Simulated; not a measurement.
# NH3 (triplet): B2PLYP, RPA-PBE over a scan of the distance H1–H2 along a hydrogen transfer, 6-31G, part 2 of 2

Gaussian basis; 6-31G, all electrons in the functionals, frozen cores in the correlation of double hybrids and RPA.

### Step 14. RPA-PBE, 0.895 Å

in.yaml

```yaml
crystal:
  periodic: [false, false, false]
  atoms:
    - {symbol: H, position_ang: [-2.106345, 0.059434, 0.000000]}
    - {symbol: H, position_ang: [-1.211345, 0.059434, 0.000000]}
    - {symbol: N, position_ang: [0.204655, 0.059434, 0.000000]}
    - {symbol: H, position_ang: [0.473736, -0.944792, 0.000000]}
basis:
  gaussian: {orbitals: 6-31G}
magnetization: {spin_polarized: true, initial_magnetization: 2}
hamiltonian: {xc: {name: PBE}}
correlation: {method: rpa, electrons: outside_noble_gas}
```

Run with:

```
$ dft run in.yaml --threads 1 --pin off --events-out ev --progress --plain --max-ram 2393MiB
```

Log (excerpt; [...] marks lines left out):

```text
Functional definition: PBE
  name "PBE"
  cite "Perdew, Burke & Ernzerhof, Phys. Rev. Lett. 77, 3865 (1996) doi:10.1103/PhysRevLett.77.3865"
  parent pbe
[...]
228 factors; integrals over basis functions are off by at most 8.3e-4 eV
[...]
mean field -1531.58797637 eV, -56.2848199841 hartree, gradient 6.2e-6 eV, S^2 2.006870; 0 other end points of the search recorded, 0 dependent functions left out
1 core orbitals not correlated: weight in the atoms' cores, before any rotation towards them, 1.000 or more for the frozen orbitals, at most 0.000 for the correlated occupied ones
reference -1524.13035097 eV, -56.0107573057 hartree; 5, 3 occupied and 9, 11 virtual orbitals, 228 factors
Total energy: -1529.06542052 eV, -56.1921177664 hartree
```

Run time: 0.57 s. Hardware: 1 thread of Intel Xeon Platinum 8259CL at 2.50GHz, shared host.

From the report: ⟨S²⟩ of the determinant 2.007 (pure triplet: 2.00).

From 0.745 Å: +27.3 kJ/mol.

### Step 15. RPA-PBE, 0.970 Å

in.yaml

```yaml
crystal:
  periodic: [false, false, false]
  atoms:
    - {symbol: H, position_ang: [-2.110784, 0.059434, 0.000000]}
    - {symbol: H, position_ang: [-1.140784, 0.059434, 0.000000]}
    - {symbol: N, position_ang: [0.200216, 0.059434, 0.000000]}
    - {symbol: H, position_ang: [0.469298, -0.944792, 0.000000]}
basis:
  gaussian: {orbitals: 6-31G}
magnetization: {spin_polarized: true, initial_magnetization: 2}
hamiltonian: {xc: {name: PBE}}
correlation: {method: rpa, electrons: outside_noble_gas}
```

Same command.

Log (excerpt; [...] marks lines left out):

```text
Functional definition: PBE
  name "PBE"
  cite "Perdew, Burke & Ernzerhof, Phys. Rev. Lett. 77, 3865 (1996) doi:10.1103/PhysRevLett.77.3865"
  parent pbe
[...]
228 factors; integrals over basis functions are off by at most 7.0e-4 eV
[...]
mean field -1531.50273691 eV, -56.2816874914 hartree, gradient 1.2e-6 eV, S^2 2.008127; 0 other end points of the search recorded, 0 dependent functions left out
1 core orbitals not correlated: weight in the atoms' cores, before any rotation towards them, 1.000 or more for the frozen orbitals, at most 0.000 for the correlated occupied ones
reference -1523.86270311 eV, -56.0009214281 hartree; 5, 3 occupied and 9, 11 virtual orbitals, 228 factors
Total energy: -1528.90802362 eV, -56.1863335369 hartree
```

Wall time 0.51 s (1 thread of Intel Xeon Platinum 8259CL at 2.50GHz, shared host).

From the report: ⟨S²⟩ of the determinant 2.008 (pure triplet: 2.00).

From 0.745 Å: +42.5 kJ/mol.

### Step 16. RPA-PBE, 1.046 Å

in.yaml

```yaml
crystal:
  periodic: [false, false, false]
  atoms:
    - {symbol: H, position_ang: [-2.115282, 0.059434, 0.000000]}
    - {symbol: H, position_ang: [-1.069282, 0.059434, 0.000000]}
    - {symbol: N, position_ang: [0.195718, 0.059434, 0.000000]}
    - {symbol: H, position_ang: [0.464799, -0.944792, 0.000000]}
basis:
  gaussian: {orbitals: 6-31G}
magnetization: {spin_polarized: true, initial_magnetization: 2}
hamiltonian: {xc: {name: PBE}}
correlation: {method: rpa, electrons: outside_noble_gas}
```

Launched as before.

Log (excerpt; [...] marks lines left out):

```text
Functional definition: PBE
  name "PBE"
  cite "Perdew, Burke & Ernzerhof, Phys. Rev. Lett. 77, 3865 (1996) doi:10.1103/PhysRevLett.77.3865"
  parent pbe
[...]
228 factors; integrals over basis functions are off by at most 6.1e-4 eV
[...]
mean field -1531.44577371 eV, -56.2795941324 hartree, gradient 4.2e-7 eV, S^2 2.008641; 0 other end points of the search recorded, 0 dependent functions left out
1 core orbitals not correlated: weight in the atoms' cores, before any rotation towards them, 1.000 or more for the frozen orbitals, at most 0.000 for the correlated occupied ones
reference -1523.71307998 eV, -55.9954228795 hartree; 5, 3 occupied and 9, 11 virtual orbitals, 228 factors
Total energy: -1528.81147959 eV, -56.1827856094 hartree
```

Run time: 0.45 s. Hardware: 1 thread of Intel Xeon Platinum 8259CL at 2.50GHz, shared host.

From the report: ⟨S²⟩ of the determinant 2.009 (pure triplet: 2.00).

From 0.745 Å: +51.8 kJ/mol.

### Step 17. RPA-PBE, 1.121 Å

in.yaml

```yaml
crystal:
  periodic: [false, false, false]
  atoms:
    - {symbol: H, position_ang: [-2.119721, 0.059434, 0.000000]}
    - {symbol: H, position_ang: [-0.998721, 0.059434, 0.000000]}
    - {symbol: N, position_ang: [0.191279, 0.059434, 0.000000]}
    - {symbol: H, position_ang: [0.460361, -0.944792, 0.000000]}
basis:
  gaussian: {orbitals: 6-31G}
magnetization: {spin_polarized: true, initial_magnetization: 2}
hamiltonian: {xc: {name: PBE}}
correlation: {method: rpa, electrons: outside_noble_gas}
```

Same command.

Log (excerpt; [...] marks lines left out):

```text
Functional definition: PBE
  name "PBE"
  cite "Perdew, Burke & Ernzerhof, Phys. Rev. Lett. 77, 3865 (1996) doi:10.1103/PhysRevLett.77.3865"
  parent pbe
[...]
228 factors; integrals over basis functions are off by at most 5.4e-4 eV
[...]
mean field -1531.42309600 eV, -56.2787607422 hartree, gradient 6.5e-6 eV, S^2 2.008007; 0 other end points of the search recorded, 0 dependent functions left out
1 core orbitals not correlated: weight in the atoms' cores, before any rotation towards them, 1.000 or more for the frozen orbitals, at most 0.000 for the correlated occupied ones
reference -1523.71270049 eV, -55.9954089333 hartree; 5, 3 occupied and 9, 11 virtual orbitals, 228 factors
Total energy: -1528.78515766 eV, -56.1818182963 hartree
```

Wall time 0.45 s (1 thread of Intel Xeon Platinum 8259CL at 2.50GHz, shared host).

From the report: ⟨S²⟩ of the determinant 2.008 (pure triplet: 2.00).

From 0.745 Å: +54.4 kJ/mol.

### Step 18. RPA-PBE, 1.196 Å

in.yaml

```yaml
crystal:
  periodic: [false, false, false]
  atoms:
    - {symbol: H, position_ang: [-2.124160, 0.059434, 0.000000]}
    - {symbol: H, position_ang: [-0.928160, 0.059434, 0.000000]}
    - {symbol: N, position_ang: [0.186840, 0.059434, 0.000000]}
    - {symbol: H, position_ang: [0.455922, -0.944792, 0.000000]}
basis:
  gaussian: {orbitals: 6-31G}
magnetization: {spin_polarized: true, initial_magnetization: 2}
hamiltonian: {xc: {name: PBE}}
correlation: {method: rpa, electrons: outside_noble_gas}
```

Same command.

Log (excerpt; [...] marks lines left out):

```text
Functional definition: PBE
  name "PBE"
  cite "Perdew, Burke & Ernzerhof, Phys. Rev. Lett. 77, 3865 (1996) doi:10.1103/PhysRevLett.77.3865"
  parent pbe
[...]
228 factors; integrals over basis functions are off by at most 4.5e-4 eV
[...]
mean field -1531.40385746 eV, -56.2780537388 hartree, gradient 7.7e-6 eV, S^2 2.006564; 0 other end points of the search recorded, 0 dependent functions left out
1 core orbitals not correlated: weight in the atoms' cores, before any rotation towards them, 1.000 or more for the frozen orbitals, at most 0.000 for the correlated occupied ones
reference -1523.81772939 eV, -55.9992686742 hartree; 5, 3 occupied and 9, 11 virtual orbitals, 228 factors
Total energy: -1528.79122457 eV, -56.1820412510 hartree
```

Wall time 0.42 s (1 thread of Intel Xeon Platinum 8259CL at 2.50GHz, shared host).

From the report: ⟨S²⟩ of the determinant 2.007 (pure triplet: 2.00).

From 0.745 Å: +53.8 kJ/mol.

### Step 19. RPA-PBE, 1.271 Å

in.yaml

```yaml
crystal:
  periodic: [false, false, false]
  atoms:
    - {symbol: H, position_ang: [-2.128599, 0.059434, 0.000000]}
    - {symbol: H, position_ang: [-0.857599, 0.059434, 0.000000]}
    - {symbol: N, position_ang: [0.182401, 0.059434, 0.000000]}
    - {symbol: H, position_ang: [0.451483, -0.944792, 0.000000]}
basis:
  gaussian: {orbitals: 6-31G}
magnetization: {spin_polarized: true, initial_magnetization: 2}
hamiltonian: {xc: {name: PBE}}
correlation: {method: rpa, electrons: outside_noble_gas}
```

The command is unchanged.

Log (excerpt; [...] marks lines left out):

```text
Functional definition: PBE
  name "PBE"
  cite "Perdew, Burke & Ernzerhof, Phys. Rev. Lett. 77, 3865 (1996) doi:10.1103/PhysRevLett.77.3865"
  parent pbe
[...]
228 factors; integrals over basis functions are off by at most 3.5e-4 eV
[...]
mean field -1531.32327465 eV, -56.2750923751 hartree, gradient 8.4e-6 eV, S^2 2.004978; 0 other end points of the search recorded, 0 dependent functions left out
1 core orbitals not correlated: weight in the atoms' cores, before any rotation towards them, 1.000 or more for the frozen orbitals, at most 0.000 for the correlated occupied ones
reference -1523.92893141 eV, -56.0033552732 hartree; 5, 3 occupied and 9, 11 virtual orbitals, 228 factors
Total energy: -1528.75418729 eV, -56.1806801560 hartree
```

Wall time 0.45 s (1 thread of Intel Xeon Platinum 8259CL at 2.50GHz, shared host).

From the report: ⟨S²⟩ of the determinant 2.005 (pure triplet: 2.00).

From 0.745 Å: +57.4 kJ/mol.

### Step 20. Against the wave-function levels

The yardstick is full CI for this spin, exact in this basis with these frozen cores. It comes from earlier runs at the same points. Energies in kJ/mol, counted from 0.745 Å; blanks weren't run or aren't comparable.

```csv
level,0.693 Å,0.745 Å,0.820 Å,0.895 Å,0.970 Å,1.046 Å,1.121 Å,1.196 Å,1.271 Å
FCI,1.1,0.0,12.1,31.0,48.6,58.6,59.1,,
B2PLYP,2.7,0.0,9.3,25.3,40.0,48.3,48.9,45.7,46.9
RPA-PBE,1.5,0.0,10.7,27.3,42.5,51.8,54.4,53.8,57.4
```

Largest miss and mean time a point (FCI took 2.6 s a point; shared hosts):

| level | largest miss (kJ/mol) | where | time a point |
| --- | --- | --- | --- |
| B2PLYP | -10.3 | 1.046 Å | 0.53 s |
| RPA-PBE | -6.8 | 1.046 Å | 0.49 s |

### Step 21. Outcome

What follows sums up all 2 parts.

```
                                        quantity                   value
span of the FCI curve (points where it is known)             59.1 kJ/mol
                            largest miss, B2PLYP  -10.3 kJ/mol (1.046 Å)
                           largest miss, RPA-PBE   -6.8 kJ/mol (1.046 Å)
```

Misses are known at 6 of 8 points at best, and only functionals with that many are ranked. Of the functionals, RPA-PBE keep the smallest largest miss at the points compared (at most 6.8 kJ/mol) and B2PLYP strays most (10.3 kJ/mol, at 1.046 Å). Functionals and the yardstick converge differently with the basis, so part of each miss in 6-31G is the basis.
